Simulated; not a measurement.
# BH₂− (triplet): inputs that go wrong at distance B1–H2 = 1.360 Å

3 inputs are run for BH₂− (triplet) as typed; the log has to tell whether the result can be used and what must change.

Program: an electronic-structure code, Gaussian basis. Level of theory: the settings change from run to run. These are calculated values, not measurements.

16 further runs of the same task are left out: 3 for a known fault of the program, 13 that didn't finish.

### 1 The geometry

The geometry derives from a PBE0/def2-TZVPD stationary point (not a proven minimum). One bond is set to the value named and the two fragments are kept rigid.

3 atoms, charge -1, spin multiplicity 3.

Atoms are counted from 1 here; the program's logs count them from 0.

Bond lengths: B1–H2 1.360 Å, B1–H3 1.209 Å. Angles: H2–B1–H3 128.9°.

As a file:

```xyz
3
charge -1, multiplicity 3
B     0.0000   -0.0870    0.0107
H     0.0000    0.4991   -1.2165
H     0.0000    0.4341    1.1018
```

### 2 Attempt 1

Contents of in.yaml:

```yaml
crystal:
  periodic: [false, false, false]
  atoms:
    - {symbol: B, position_ang: [0.000000, -0.087003, 0.010699]}
    - {symbol: H, position_ang: [0.000000, 0.499104, -1.216525]}
    - {symbol: H, position_ang: [0.000000, 0.434081, 1.101772]}
basis:
  gaussian: {orbitals: "6-31++G**"}
total_charge: -1
magnetization: {spin_polarized: false, initial_magnetization: 2}
correlation: {method: fic_mrcisd_q_relaxed, electrons: valence, active_space: {window: {electrons: 6, orbitals: 5}, states: [{multiplicity: 3, weights: [1, 1, 1, 1]}]}}
accuracy: high
```

Started as:

```bash
> dft run in.yaml --threads 1 --pin off --events-out ev --progress --plain --max-ram 2393MiB
```

Standard output:

```text
Functional definition: HF
  name "HF"
  cite "Fock, Z. Phys. 61, 126 (1930) doi:10.1007/BF01340294"
  parent pbe
  exchange = exact_x
  correlation = 0
569 factors; integrals over basis functions are off by at most 3.1e-9 eV
mean field evaluation 1: about -697.4315 eV, gradient 1.6e1 eV
mean field evaluation 2: about -697.4425 eV, gradient 1.6e1 eV
mean field evaluation 4: about -699.9971 eV, gradient 2.1e0 eV
mean field evaluation 8: about -700.0762 eV, gradient 5.3e-3 eV
mean field evaluation 16: about -700.0762 eV, gradient 3.4e-8 eV
mean field -700.07624877 eV, -25.7273276135 hartree, gradient 3.4e-8 eV, S^2 2.000000; 0 other end points of the search recorded, 0 dependent functions left out
[... 1 line left out ...]
state -699.82428943 eV, -25.7180682785 hartree
state -698.26287214 eV, -25.6606872517 hartree
state -696.84386482 eV, -25.6085396946 hartree
state -693.64054232 eV, -25.4908197640 hartree
contracted CI cycle   1: correlation 0.00000000 eV, 0.0000000000 hartree, residual 1.36e1 eV
contracted CI cycle   2: correlation -2.64837207 eV, -0.0973258783 hartree, residual 2.99e0 eV
contracted CI cycle   3: correlation -2.83754718 eV, -0.1042779357 hartree, residual 1.13e0 eV
contracted CI cycle   4: correlation -2.85854069 eV, -0.1050494326 hartree, residual 3.56e-1 eV
contracted CI cycle   5: correlation -2.86133394 eV, -0.1051520827 hartree, residual 1.17e-1 eV
contracted CI cycle   6: correlation -2.86159675 eV, -0.1051617408 hartree, residual 3.44e-2 eV
contracted CI cycle   7: correlation -2.86162526 eV, -0.1051627885 hartree, residual 1.52e-2 eV
contracted CI cycle   8: correlation -2.86163108 eV, -0.1051630025 hartree, residual 6.64e-3 eV
contracted CI cycle   9: correlation -2.86163205 eV, -0.1051630382 hartree, residual 2.29e-3 eV
contracted CI cycle  10: correlation -2.86163218 eV, -0.1051630429 hartree, residual 9.23e-4 eV
contracted CI cycle  11: correlation -2.86163220 eV, -0.1051630437 hartree, residual 3.54e-4 eV
contracted CI cycle  12: correlation -2.86163220 eV, -0.1051630438 hartree, residual 1.39e-4 eV
contracted CI cycle  13: correlation -2.86163220 eV, -0.1051630438 hartree, residual 4.40e-5 eV
contracted CI cycle  14: correlation -2.86163220 eV, -0.1051630438 hartree, residual 1.60e-5 eV
contracted CI cycle  15: correlation -2.86163220 eV, -0.1051630438 hartree, residual 5.21e-6 eV
contracted CI cycle  16: correlation -2.86163220 eV, -0.1051630438 hartree, residual 1.83e-6 eV
contracted CI cycle  17: correlation -2.86163220 eV, -0.1051630438 hartree, residual 6.58e-7 eV
contracted CI cycle  18: correlation -2.86163220 eV, -0.1051630438 hartree, residual 2.26e-7 eV
state -699.82428943 eV, -25.7180682785 hartree; corrected -702.90404873 eV, -25.8312473452 hartree
contracted CI cycle   1: correlation 0.00000000 eV, 0.0000000000 hartree, residual 1.26e1 eV
contracted CI cycle   2: correlation -2.36393054 eV, -0.0868728452 hartree, residual 2.34e0 eV
contracted CI cycle   3: correlation -2.46110542 eV, -0.0904439559 hartree, residual 6.97e-1 eV
contracted CI cycle   4: correlation -2.47187756 eV, -0.0908398250 hartree, residual 2.54e-1 eV
contracted CI cycle   5: correlation -2.47339385 eV, -0.0908955475 hartree, residual 9.36e-2 eV
contracted CI cycle   6: correlation -2.47365378 eV, -0.0909050997 hartree, residual 4.76e-2 eV
contracted CI cycle   7: correlation -2.47371308 eV, -0.0909072790 hartree, residual 2.01e-2 eV
contracted CI cycle   8: correlation -2.47372189 eV, -0.0909076028 hartree, residual 7.15e-3 eV
contracted CI cycle   9: correlation -2.47372301 eV, -0.0909076438 hartree, residual 2.60e-3 eV
contracted CI cycle  10: correlation -2.47372317 eV, -0.0909076497 hartree, residual 9.79e-4 eV
contracted CI cycle  11: correlation -2.47372319 eV, -0.0909076506 hartree, residual 3.79e-4 eV
contracted CI cycle  12: correlation -2.47372320 eV, -0.0909076507 hartree, residual 1.45e-4 eV
contracted CI cycle  13: correlation -2.47372320 eV, -0.0909076507 hartree, residual 6.26e-5 eV
[... 291 lines left out ...]
contracted CI cycle 253: correlation -2.96759319 eV, -0.1090570382 hartree, residual 2.03e0 eV
contracted CI cycle 254: correlation -2.96743698 eV, -0.1090512975 hartree, residual 1.90e0 eV
contracted CI cycle 255: correlation -2.96746539 eV, -0.1090523418 hartree, residual 1.94e0 eV
contracted CI cycle 256: correlation -2.96732316 eV, -0.1090471148 hartree, residual 1.81e0 eV
contracted CI cycle 257: correlation -2.96735145 eV, -0.1090481545 hartree, residual 1.85e0 eV
contracted CI cycle 258: correlation -2.96722079 eV, -0.1090433527 hartree, residual 1.74e0 eV
contracted CI cycle 259: correlation -2.96724917 eV, -0.1090443956 hartree, residual 1.78e0 eV
contracted CI cycle 260: correlation -2.96712821 eV, -0.1090399507 hartree, residual 1.67e0 eV
contracted CI cycle 261: correlation -2.96715686 eV, -0.1090410035 hartree, residual 1.71e0 eV
contracted CI cycle 262: correlation -2.96704416 eV, -0.1090368617 hartree, residual 1.61e0 eV
contracted CI cycle 263: correlation -2.96707324 eV, -0.1090379303 hartree, residual 1.65e0 eV
contracted CI cycle 264: correlation -2.96696762 eV, -0.1090340489 hartree, residual 1.56e0 eV
contracted CI cycle 265: correlation -2.96699727 eV, -0.1090351385 hartree, residual 1.60e0 eV
contracted CI cycle 266: correlation -2.96689780 eV, -0.1090314832 hartree, residual 1.52e0 eV
contracted CI cycle 267: correlation -2.96692815 eV, -0.1090325984 hartree, residual 1.55e0 eV
contracted CI cycle 268: correlation -2.96683408 eV, -0.1090291413 hartree, residual 1.48e0 eV
contracted CI cycle 269: correlation -2.96686523 eV, -0.1090302862 hartree, residual 1.51e0 eV
contracted CI cycle 270: correlation -2.96677593 eV, -0.1090270046 hartree, residual 1.44e0 eV
contracted CI cycle 271: correlation -2.96680801 eV, -0.1090281833 hartree, residual 1.47e0 eV
contracted CI cycle 272: correlation -2.96672297 eV, -0.1090250583 hartree, residual 1.41e0 eV
contracted CI cycle 273: correlation -2.96675606 eV, -0.1090262744 hartree, residual 1.44e0 eV
contracted CI cycle 274: correlation -2.96667487 eV, -0.1090232908 hartree, residual 1.38e0 eV
contracted CI cycle 275: correlation -2.96670908 eV, -0.1090245476 hartree, residual 1.42e0 eV
contracted CI cycle 276: correlation -2.96663139 eV, -0.1090216926 hartree, residual 1.36e0 eV
contracted CI cycle 277: correlation -2.96666678 eV, -0.1090229935 hartree, residual 1.39e0 eV
contracted CI cycle 278: correlation -2.96659231 eV, -0.1090202564 hartree, residual 1.34e0 eV
contracted CI cycle 279: correlation -2.96662899 eV, -0.1090216045 hartree, residual 1.37e0 eV
contracted CI cycle 280: correlation -2.96655749 eV, -0.1090189768 hartree, residual 1.32e0 eV
contracted CI cycle 281: correlation -2.96659553 eV, -0.1090203749 hartree, residual 1.36e0 eV
contracted CI cycle 282: correlation -2.96652681 eV, -0.1090178496 hartree, residual 1.31e0 eV
contracted CI cycle 283: correlation -2.96656629 eV, -0.1090193004 hartree, residual 1.34e0 eV
contracted CI cycle 284: correlation -2.96650020 eV, -0.1090168716 hartree, residual 1.30e0 eV
contracted CI cycle 285: correlation -2.96654119 eV, -0.1090183778 hartree, residual 1.34e0 eV
contracted CI cycle 286: correlation -2.96647760 eV, -0.1090160411 hartree, residual 1.30e0 eV
contracted CI cycle 287: correlation -2.96652016 eV, -0.1090176050 hartree, residual 1.33e0 eV
contracted CI cycle 288: correlation -2.96645898 eV, -0.1090153566 hartree, residual 1.29e0 eV
contracted CI cycle 289: correlation -2.96650316 eV, -0.1090169805 hartree, residual 1.33e0 eV
contracted CI cycle 290: correlation -2.96644432 eV, -0.1090148179 hartree, residual 1.29e0 eV
contracted CI cycle 291: correlation -2.96649019 eV, -0.1090165038 hartree, residual 1.33e0 eV
contracted CI cycle 292: correlation -2.96643362 eV, -0.1090144247 hartree, residual 1.30e0 eV
contracted CI cycle 293: correlation -2.96648123 eV, -0.1090161744 hartree, residual 1.33e0 eV
contracted CI cycle 294: correlation -2.96642690 eV, -0.1090141777 hartree, residual 1.30e0 eV
contracted CI cycle 295: correlation -2.96647629 eV, -0.1090159927 hartree, residual 1.33e0 eV
contracted CI cycle 296: correlation -2.96642417 eV, -0.1090140775 hartree, residual 1.31e0 eV
contracted CI cycle 297: correlation -2.96647537 eV, -0.1090159591 hartree, residual 1.34e0 eV
contracted CI cycle 298: correlation -2.96642546 eV, -0.1090141251 hartree, residual 1.32e0 eV
contracted CI cycle 299: correlation -2.96647850 eV, -0.1090160742 hartree, residual 1.35e0 eV
contracted CI cycle 300: correlation -2.96643080 eV, -0.1090143214 hartree, residual 1.33e0 eV
state -693.64054232 eV, -25.4908197640 hartree; corrected -697.54764870 eV, -25.6344032748 hartree
WARN: the results are in doubt because the states' residual is 1.3e0 eV, above 3.9e-5 eV
Total energy: -700.27544306 eV, -25.7346478687 hartree
In doubt: the states' residual is 1.3e0 eV, above 3.9e-5 eV
```

Wall time 3.6 s (1 thread of Arm Neoverse V2, shared host).

**Diagnosis.** The run did not converge.

### 3 Attempt 2

Contents of in.yaml:

```yaml
crystal:
  periodic: [false, false, false]
  atoms:
    - {symbol: B, position_ang: [0.000000, -0.087003, 0.010699]}
    - {symbol: H, position_ang: [0.000000, 0.499104, -1.216525]}
    - {symbol: H, position_ang: [0.000000, 0.434081, 1.101772]}
basis:
  gaussian: {orbitals: "6-31++G**"}
total_charge: -1
magnetization: {spin_polarized: false, initial_magnetization: 2}
hamiltonian: {xc: pbe0}
correlation: {active_space: {window: {electrons: 4, orbitals: 4}}}
scf: {lower_state_search: light}
```

Launched as before.

Standard output:

```text
Error: invalid value for `correlation.active_space`: it starts from restricted Hartree–Fock orbitals; set hamiltonian.xc: hf without magnetization.spin_polarized
```

Wall time 0.03 s (1 thread of Arm Neoverse V2, shared host).

What is wrong: The run was refused. An active space is asked on a functional's orbitals. To mend it, start from Hartree-Fock.

### 4 Attempt 3

Contents of in.yaml:

```yaml
crystal:
  periodic: [false, false, false]
  atoms:
    - {symbol: B, position_ang: [0.000000, 0.799104, -0.916525]}
    - {symbol: H, position_ang: [0.000000, 0.499104, -1.216525]}
    - {symbol: H, position_ang: [0.000000, 0.434081, 1.101772]}
basis:
  gaussian: {orbitals: cc-pVDZ}
total_charge: -1
magnetization: {spin_polarized: false, initial_magnetization: 2}
correlation: {method: ccsdt_q_b, electrons: all, diis_vectors: 1}
output: {forces: true}
```

The command is unchanged.

Standard output, cut to the lines that bear on the results:

```text
Functional definition: HF
  name "HF"
  cite "Fock, Z. Phys. 61, 126 (1930) doi:10.1007/BF01340294"
  parent pbe
[...]
386 factors; integrals over basis functions are off by at most 1.9e-7 eV
[...]
a density is far from that of the atoms, so the factors are made again for it
397 factors; integrals over basis functions are off by at most 2.2e-7 eV
[...]
mean field -655.00115802 eV, -24.0708485814 hartree, gradient 2.1e-6 eV, S^2 2.000000; 2 other end points of the search recorded, 0 dependent functions left out
[...]
determinant -655.00115802 eV, -24.0708485814 hartree, with singles and doubles -658.00177999 eV, -24.1811194050 hartree
determinant -652.88643058 eV, -23.9931337815 hartree, with singles and doubles -655.84498073 eV, -24.1018584940 hartree
reference -655.00115802 eV, -24.0708485814 hartree; 5, 3 occupied and 19, 21 virtual orbitals, 397 factors
second order -2.23137331 eV of doubles, -0.04283667 eV of singles
cycle   1  -2.70914781 eV  change   -4.3e-1 eV  update   7.4e-2
[...]
cycle  28  -3.10946635 eV  change   -3.9e-7 eV  update   3.5e-7
perturbative correction -0.00224893 eV, -0.0000826465 hartree
[...]
Total energy: -658.11287329 eV, -24.1852020086 hartree
Atom 0 at     0.000000     0.799104    -0.916525 Å, force     0.000000   169.864066   171.426869 eV/Å
Atom 1 at     0.000000     0.499104    -1.216525 Å, force    -0.000000  -170.133971  -169.014181 eV/Å
Atom 2 at     0.000000     0.434081     1.101772 Å, force     0.000000     0.269905    -2.412688 eV/Å
Dipole moment:    -0.000000    -0.070873    -0.375913 e Å
```

It took 19 s on 1 thread of Arm Neoverse V2, shared host; peak memory 0.27 GiB.

**Diagnosis.** The run converged, which proves nothing about the input. One atom lies on top of another. The shortest distance is 0.42 Å, against 1.21 Å in the geometry of step 1. Its energy belongs to another geometry. To mend it, restore its position.

### 5 Summary

| attempt | level | ended | cause | time |
| --- | --- | --- | --- | --- |
| 1 | MRCISD+Q(relaxed)(6,5)/6-31++G** | not converged | see the log | 3.6 s |
| 2 | CASSCF(4,4)/6-31++G** | refused | an active space is asked on a functional's orbitals | 0.03 s |
| 3 | CCSDT(Q)/B on ROHF/cc-pVDZ | converged | one atom lies on top of another | 19 s |

1 not converged, 1 refused, 1 converged. The input that converges on a wrong geometry or spin is the dangerous one: no error points at it, so geometry and ⟨S²⟩ have to be checked.
